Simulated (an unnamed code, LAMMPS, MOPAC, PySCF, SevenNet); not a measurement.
Ladder of methods for the lattice constant a of zinc-blende GaAs

Reference value: 5.64 Å (measured, static lattice: zero-point anharmonic expansion removed; as tabulated in Mejia-Rodriguez and Trickey (2018), arXiv:1807.09216).

```
level (code)                                value (Å)  error (%)
---------------------------------------  ------------  ---------
BOP GaAs.bop.table (LAMMPS)                     5.664      +0.43
PM7 semi-empirical Hartree-Fock (MOPAC)         5.640       0.00
SevenNet-l3i5                                   5.753      +2.00
PBE (unnamed code)                                    5.745      +1.86
PBEsol-D3(BJ) (unnamed code)                          5.603      -0.66
r²SCAN (unnamed code)                                 5.667      +0.48
r²SCAN0 (unnamed code)                                5.638      -0.04
Hartree–Fock (unnamed code)                           5.755      +2.04
CCSD (PySCF)                             5.716 ± 0.02      +1.35
```

Once the reference is moved by up to 0.10 % (a margin picked here for doubts on the reference and the settings) and values within 0.10 % count as equal, the nearest can be PM7 semi-empirical Hartree-Fock (MOPAC) (0.00 %) or r²SCAN0 (-0.04 %). By the same margin the farthest can be Hartree–Fock (+2.04 %) or SevenNet-l3i5 (+2.00 %). Within 1 %: BOP GaAs.bop.table, PM7 semi-empirical Hartree-Fock (MOPAC), PBEsol-D3(BJ), r²SCAN, r²SCAN0.

A ± on a computed value is a rough bar: the spread of its extrapolation, a floor set from checks against published values, or a statistical error. PM7 semi-empirical Hartree-Fock (MOPAC): the method was fitted mainly to molecules. PM7 semi-empirical Hartree-Fock (MOPAC): the run uses a supercell at the zone centre in place of a k mesh. Cutoffs and k meshes differ between the levels. The unnamed code's density-functional and Hartree–Fock values are scalar-relativistic unless marked +SOC, with PAW data made under PBE.

Empirical potentials (BOP GaAs.bop.table) are fitted to chosen data: where that held the value shown, agreement is built in, and what lay outside the fit can be far off. Machine-learned potentials (SevenNet-l3i5) are trained on DFT data: a solid inside that data is no test of them.

Differences are worked out from the printed values.

The unnamed code is a quantum-chemistry and plane-wave program.
